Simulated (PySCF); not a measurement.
Level of theory: PySCF 2.14.0 with B3LYP-D3(BJ)/def2-TZVP.

```python
import json, numpy as np
from pyscf import gto, dft
from fastk import lowrank_exchange
atoms = """
C      1.898482     0.062573    -0.401705
C      0.626376    -0.186267     0.319623
C     -0.626407     0.185150    -0.492418
C     -1.898461    -0.061174     0.229846
H      2.784527    -0.521380    -0.195958
H      1.997605     0.913644    -1.063155
H      0.602874     0.389523     1.258735
H      0.564454    -1.235990     0.625047
H     -0.604098    -0.391264    -1.431182
H     -0.563786     1.234485    -0.799557
H     -2.788703     0.511136     0.009577
H     -1.992870    -0.900439     0.906902
"""
def scf(charge, spin, dm0=None):
    mol = gto.M(atom=atoms, basis='def2-tzvp', ecp={}, charge=charge, spin=spin, verbose=4, max_memory=1400)
    mf = dft.KS(mol, xc='b3lyp').density_fit(auxbasis="def2-universal-jkfit")
    mf.disp = 'd3bj'
    mf.grids.level = 3
    mf.conv_tol = 1e-8
    mf.max_cycle = 60
    mf.kernel(dm0)
    if not mf.converged:
        mf = mf.newton().run(mf.mo_coeff, mf.mo_occ).undo_soscf()
    return mf
mf = scf(0, 2)
lowrank_exchange(mf)  # same exchange matrices as the stock routine, built faster for response steps
mo, _, stable, _ = mf.stability(return_status=True)
if not stable:
    mf.kernel(mf.make_rdm1(mo, mf.mo_occ))
e, occ = np.ravel(mf.mo_energy), np.ravel(mf.mo_occ)
ev = 27.211386245988
occupied, empty = np.sort(e[occ > 0]) * ev, np.sort(e[occ == 0]) * ev
print("highest occupied levels (eV):", np.round(occupied[-6:], 3))
print("lowest empty levels (eV):", np.round(empty[:6], 3))
res = dict(converged=bool(mf.converged), energy=mf.e_tot, dispersion=float(mf.get_dispersion()) if mf.do_disp() else 0.0, nlc=bool(mf.do_nlc()), nao=mf.mol.nao, cycles=mf.cycles,
           occupied=occupied[-8:].tolist(), empty=empty[:8].tolist(), dipole=mf.dip_moment().tolist(), s2=float(mf.spin_square()[0]),
           mulliken=mf.mulliken_pop(verbose=3)[1].tolist(), meta_lowdin=mf.mulliken_meta(verbose=3)[1].tolist())
res["spin_pop"] = mf.mulliken_spin_pop(verbose=3)[1].tolist()
json.dump(res, open("result.json", "w"))
```

Output (fastk is a local helper that only speeds up exchange builds; the second block of atomic charges is the meta-Löwdin one):

```
nuclear repulsion = 115.708577611657
number of shells = 76
number of NR pGTOs = 248
number of NR cGTOs = 172
basis = def2-tzvp
ecp = {}

******** <class 'pyscf.df.df_jk.DFUKS'> ********
method = DFUKS
initial guess = minao
damping factor = 0
level_shift factor = 0
DIIS = <class 'pyscf.scf.diis.CDIIS'>
diis_start_cycle = 1
diis_space = 8
diis_damp = 0
SCF conv_tol = 1e-08
SCF conv_tol_grad = None
SCF max_cycles = 60
direct_scf = False
number electrons alpha = 17  beta = 15
XC library pyscf.dft.libxc version 7.1.2
    S. Lehtola, C. Steigemann, M. J. T. Oliveira, and M. A. L. Marques,  SoftwareX 7, 1–5 (2018)
XC functionals = b3lyp
    P. J. Stephens, F. J. Devlin, C. F. Chabalowski, and M. J. Frisch,  J. Phys. Chem. 98, 11623 (1994)
radial grids:
    Treutler-Ahlrichs [JCP 102, 346 (1995); DOI:10.1063/1.469408] (M4) radial grids

becke partition: Becke, JCP 88, 2547 (1988); DOI:10.1063/1.454033
grids dens level: 3
symmetrized grids: False
small_rho_cutoff = 0
tot grids = 134936
******** <class 'pyscf.df.df.DF'> ********
auxbasis = def2-universal-jkfit
Calc dispersion correction with DFTD3.
Parameters: xc=b3lyp, version=d3bj, atm=False
init E= -157.261538201208
  alpha nocc = 17  HOMO = -0.18704388571869  LUMO = 0.0140608711325889
  beta  nocc = 15  HOMO = -0.378128353715177  LUMO = -0.192022871753946

WARN: HOMO -0.18704388571869 >= LUMO -0.192022871753946

cycle= 1 E= -157.152758145186  delta_E= 0.109  |g|= 0.25  |ddm|= 1.68
  alpha nocc = 17  HOMO = -0.153828505424729  LUMO = 0.063028718106644
  beta  nocc = 15  HOMO = -0.280561277219036  LUMO = -0.0314532878745252
  HOMO = -0.153828505425  LUMO = -0.0314532878745  gap/eV = 3.33000
cycle= 2 E= -157.147740904685  delta_E= 0.00502  |g|= 0.278  |ddm|= 0.438
  alpha nocc = 17  HOMO = -0.204158371362668  LUMO = 0.0450294116705408
  beta  nocc = 15  HOMO = -0.339842602026083  LUMO = -0.0716335915535403
  HOMO = -0.204158371363  LUMO = -0.0716335915535  gap/eV = 3.60618
cycle= 3 E= -157.189433893932  delta_E= -0.0417  |g|= 0.0259  |ddm|= 0.269
  alpha nocc = 17  HOMO = -0.207710097491671  LUMO = 0.0467274960454631
  beta  nocc = 15  HOMO = -0.336264092075674  LUMO = -0.0688487145011807
  HOMO = -0.207710097492  LUMO = -0.0688487145012  gap/eV = 3.77861
cycle= 4 E= -157.189743159444  delta_E= -0.000309  |g|= 0.0168  |ddm|= 0.0372
  alpha nocc = 17  HOMO = -0.206025270037659  LUMO = 0.04654177326697
  beta  nocc = 15  HOMO = -0.337061162278291  LUMO = -0.0665203305366913
  HOMO = -0.206025270038  LUMO = -0.0665203305367  gap/eV = 3.79612
cycle= 5 E= -157.189886431554  delta_E= -0.000143  |g|= 0.00366  |ddm|= 0.0123
  alpha nocc = 17  HOMO = -0.206577144468295  LUMO = 0.0466219449911627
  beta  nocc = 15  HOMO = -0.336774736720904  LUMO = -0.0663727747310969
  HOMO = -0.206577144468  LUMO = -0.0663727747311  gap/eV = 3.81516
cycle= 6 E= -157.189895928144  delta_E= -9.5e-06  |g|= 0.000942  |ddm|= 0.00493
  alpha nocc = 17  HOMO = -0.206571111700935  LUMO = 0.0466559022843214
  beta  nocc = 15  HOMO = -0.336750969259148  LUMO = -0.0661824305493968
  HOMO = -0.206571111701  LUMO = -0.0661824305494  gap/eV = 3.82017
cycle= 7 E= -157.189896843359  delta_E= -9.15e-07  |g|= 0.000218  |ddm|= 0.00166
  alpha nocc = 17  HOMO = -0.206591907313372  LUMO = 0.0466549259469744
  beta  nocc = 15  HOMO = -0.336757827612988  LUMO = -0.0662014043776415
  HOMO = -0.206591907313  LUMO = -0.0662014043776  gap/eV = 3.82022
cycle= 8 E= -157.189896886764  delta_E= -4.34e-08  |g|= 6.27e-05  |ddm|= 0.000397
  alpha nocc = 17  HOMO = -0.206590195012689  LUMO = 0.0466527192940305
  beta  nocc = 15  HOMO = -0.336761818663702  LUMO = -0.0662027483176581
  HOMO = -0.206590195013  LUMO = -0.0662027483177  gap/eV = 3.82014
cycle= 9 E= -157.189896889765  delta_E= -3e-09  |g|= 1.19e-05  |ddm|= 0.000117
  alpha nocc = 17  HOMO = -0.206589436543993  LUMO = 0.0466529083239244
  beta  nocc = 15  HOMO = -0.336761616319766  LUMO = -0.0662030635513529
  HOMO = -0.206589436544  LUMO = -0.0662030635514  gap/eV = 3.82011
Extra cycle  E= -157.189896889812  delta_E= -4.66e-11  |g|= 1.19e-05  |ddm|= 2.15e-05
converged SCF energy = -157.189896889812  <S^2> = 2.0078163  2S+1 = 3.0052064
uhf_internal: lowest eigs of H = [0.4148621  0.42030728 0.42519344]
<class 'pyscf.df.df_jk.DFUKS'> wavefunction is stable in the internal stability analysis
highest occupied levels (eV): [-9.89  -9.703 -9.278 -9.164 -5.709 -5.622]
lowest empty levels (eV): [-1.801 -1.444  1.222  1.269  1.85   1.894]
Calc dispersion correction with DFTD3.
Parameters: xc=b3lyp, version=d3bj, atm=False
Dipole moment(X, Y, Z, Debye):  0.00017, -0.00174, -0.00117
 ** Mulliken atomic charges   ( Nelec_alpha | Nelec_beta ) **
charge of  0C =     -0.28767  (     3.67640      2.61127 )
charge of  1C =     -0.14105  (     3.03717      3.10388 )
charge of  2C =     -0.13989  (     3.03669      3.10319 )
charge of  3C =     -0.28791  (     3.67664      2.61127 )
charge of  4H =      0.11996  (     0.42089      0.45915 )
charge of  5H =      0.11365  (     0.42349      0.46286 )
charge of  6H =      0.10276  (     0.48152      0.41572 )
charge of  7H =      0.09188  (     0.46038      0.44774 )
charge of  8H =      0.10274  (     0.48162      0.41565 )
charge of  9H =      0.09184  (     0.46087      0.44729 )
charge of  10H =      0.11990  (     0.42095      0.45915 )
charge of  11H =      0.11379  (     0.42338      0.46283 )
 ** Mulliken pop alpha/beta on meta-lowdin orthogonal AOs **
 ** Mulliken atomic charges   ( Nelec_alpha | Nelec_beta ) **
charge of  0C =     -0.26427  (     3.63609      2.62818 )
charge of  1C =     -0.18286  (     3.07844      3.10442 )
charge of  2C =     -0.18269  (     3.07881      3.10389 )
charge of  3C =     -0.26439  (     3.63622      2.62817 )
charge of  4H =      0.11685  (     0.42884      0.45432 )
charge of  5H =      0.11193  (     0.43108      0.45699 )
charge of  6H =      0.11197  (     0.47268      0.41534 )
charge of  7H =      0.10629  (     0.45244      0.44127 )
charge of  8H =      0.11201  (     0.47269      0.41530 )
charge of  9H =      0.10638  (     0.45280      0.44082 )
charge of  10H =      0.11677  (     0.42889      0.45434 )
charge of  11H =      0.11201  (     0.43103      0.45696 )
 ** Mulliken Spin Density (per atom)  **
spin density of  0 C =      1.06513
spin density of  1 C =     -0.06671
spin density of  2 C =     -0.06650
spin density of  3 C =      1.06538
spin density of  4 H =     -0.03826
spin density of  5 H =     -0.03937
spin density of  6 H =      0.06580
spin density of  7 H =      0.01264
spin density of  8 H =      0.06597
spin density of  9 H =      0.01358
spin density of  10 H =     -0.03819
spin density of  11 H =     -0.03945
```

Cost: about 2.5 core-minutes (a rough figure).
